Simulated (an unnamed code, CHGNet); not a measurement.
**Formation enthalpy of zinc-blende AlSb: levels of theory against measurement**

Reference value: -0.260 ± 0.005 eV/atom (measured, 298 K, copied from a table, unchecked, no zero-point or thermal correction; as tabulated in Wang et al. (2021), doi:10.1038/s41598-021-94550-5).

| level (code) | value (eV/atom) | difference (eV/atom) |
|---|---|---|
| CHGNet 0.3.0 | -0.267 | -0.007 |
| LDA (unnamed code) | -0.151 | +0.109 |
| PBE (unnamed code) | -0.175 | +0.085 |
| revPBE (unnamed code) | -0.191 | +0.069 |
| PBEsol-D3(BJ) (unnamed code) | -0.033 | +0.227 |
| r²SCAN (unnamed code) | -0.271 | -0.011 |
| r²SCAN-D4 (unnamed code) | -0.243 | +0.017 |
| r²SCAN+rVV10 (unnamed code) | -0.238 | +0.022 |
| PBE0 (unnamed code) | -0.311 | -0.051 |

Once the reference is moved by up to 0.100 eV/atom (a margin picked here for doubts on the reference and the settings, and for temperature and zero-point motion) and values within 0.010 eV/atom count as equal, the nearest can be CHGNet 0.3.0 (-0.007 eV/atom), r²SCAN (-0.011 eV/atom), r²SCAN-D4 (+0.017 eV/atom), r²SCAN+rVV10 (+0.022 eV/atom), PBE0 (-0.051 eV/atom), revPBE (+0.069 eV/atom), PBE (+0.085 eV/atom) or LDA (+0.109 eV/atom).

The measured value isn't corrected to a static lattice, so vibrations enter the comparison.  Density-functional levels without +SOC have no spin–orbit coupling, which shifts binding energies of heavy elements. CHGNet 0.3.0: the energies of CHGNet 0.3.0 can hold anion corrections fitted to measured formation enthalpies. PBE, revPBE: an element that serves as reference has a cell well above its measured volume. Each level is taken at its own relaxed cell. Cutoffs and k meshes differ between the levels. The unnamed code's density-functional and Hartree–Fock values are scalar-relativistic unless marked +SOC, with PAW data made under PBE.

Machine-learned potentials (CHGNet 0.3.0) are trained on DFT data: a solid inside that data is no test of them.

Differences are worked out from the printed values.

The unnamed code is a first-principles code.
